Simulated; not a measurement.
**Property card for Pt**

Pt:
```xyz
1
Lattice="0.0000 1.9700 1.9700 1.9700 0.0000 1.9700 1.9700 1.9700 0.0000" Properties=species:S:1:pos:R:3 pbc="T T T"
Pt     0.0000     0.0000     0.0000
```

Space group Fm-3m (No. 225), fcc (Cu type); conventional cell a = b = c = 3.940 Å, α = β = γ = 90.00°.

Method: r²SCAN in a plane-wave PAW code. Geometry: relaxed at this level of theory. Other levels are named where they apply.

Cell and energy:

```yaml
volume_per_atom: 15.29 Å³
density: 21.19 g/cm³
```

Electronic structure:

```yaml
electronic_character: metallic (no gap)
Density of states at the Fermi level: 2.0 states/eV per atom (mean over ±0.08 eV)
```

Measured values beside these (the calculation is for a static lattice, so differences also hold thermal and zero-point effects unless the basis says static lattice):

| quantity | measured | r²SCAN | basis and source |
|---|---|---|---|
| a (Å) | 3.913 | 3.940 | static lattice; 0 K; static lattice: zero-point anharmonic expansion removed; as given in Daniel Mejia-Rodriguez, S. B. Trickey, Physical review. B. (2018), arXiv:1807.09216 |

Symmetry was held in the r²SCAN relaxation. No spin polarisation was allowed. Spin–orbit coupling is left out wherever it is not named.

Potentials: the earlier of the program's two PAW sets. The files were generated under PBE; for other functionals the program regenerates the frozen cores, and for LDA and PBEsol the local potential too.
